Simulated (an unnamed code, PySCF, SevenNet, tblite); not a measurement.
**How well does each level of theory give the cohesive energy of zinc-blende AlSb?**

Reference value: 3.31 eV/atom (measured, zero-point energy (9/8 kB θD) added and atomic spin-orbit splittings removed, spin-orbit-averaged atoms; as tabulated in Paulus et al. (1996), arXiv:cond-mat/9605064).

```
level (code)                   value (eV/atom)  cell (Å³/atom)
-----------------------------  ---------------  --------------
GFN1-xTB (tblite)                         6.31           26.01
SevenNet-l3i5                             3.12           30.33
LDA (unnamed code)                              3.98           28.47
PBE (PySCF)                                ___           30.43
PBEsol (unnamed code)                            ___           29.18
RPBE (unnamed code)                             2.89           30.92
PBE-D3(BJ) (unnamed code)                       3.55           29.06
r²SCAN (unnamed code)                            ___           29.46
r²SCAN+rVV10 (unnamed code)                     3.51           29.19
B3LYP (VWN-RPA form) (unnamed code)             2.89           30.37
HSE06 (unnamed code)                            3.25           29.35
Hartree–Fock (unnamed code)                      ___           30.44
```

Problem. Complete the blanks.

Solution. 
- PBE (PySCF), value (eV/atom): 3.10 ± 0.05
- PBEsol (unnamed code), value (eV/atom): 3.58
- r²SCAN (unnamed code), value (eV/atom): 3.34
- Hartree–Fock (unnamed code), value (eV/atom): 1.91

Errors against the reference: GFN1-xTB +3.00 eV/atom, SevenNet-l3i5 -0.19 eV/atom, LDA +0.67 eV/atom, PBE -0.21 eV/atom, PBEsol +0.27 eV/atom, RPBE -0.42 eV/atom, PBE-D3(BJ) +0.24 eV/atom, r²SCAN +0.03 eV/atom, r²SCAN+rVV10 +0.20 eV/atom, B3LYP (VWN-RPA form) -0.42 eV/atom, HSE06 -0.06 eV/atom, Hartree–Fock -1.40 eV/atom.

Leaving aside GFN1-xTB (doubt noted below), SevenNet-l3i5 (doubt noted below): Once the reference is moved by up to 0.10 eV/atom (a margin picked here for doubts on the reference and the settings) and values within 0.03 eV/atom count as equal, the nearest can be r²SCAN (+0.03 eV/atom), HSE06 (-0.06 eV/atom) or r²SCAN+rVV10 (+0.20 eV/atom). Farthest off among them: Hartree–Fock (-1.40 eV/atom).

Free atoms are spin-polarised, in the lowest state found; at levels without +SOC their spin–orbit coupling is left out.  A ± on a computed value is a rough bar: the spread of its extrapolation, a floor set from checks against published values, or a statistical error. Density-functional levels without +SOC have no spin–orbit coupling, which shifts binding energies of heavy elements. GFN1-xTB: the free atoms are run in the same model without spin. GFN1-xTB: the method was fitted mainly to molecules. GFN1-xTB: the run uses a supercell at the zone centre in place of a k mesh. SevenNet-l3i5: free atoms can lie outside what these potentials were trained on. Each level is taken at its own relaxed cell. Cutoffs and k meshes differ between the levels. The unnamed code's density-functional and Hartree–Fock values are scalar-relativistic unless marked +SOC, with PAW data made under PBE.

Machine-learned potentials (SevenNet-l3i5) are trained on DFT data: a solid inside that data is no test of them.

Differences are worked out from the printed values.
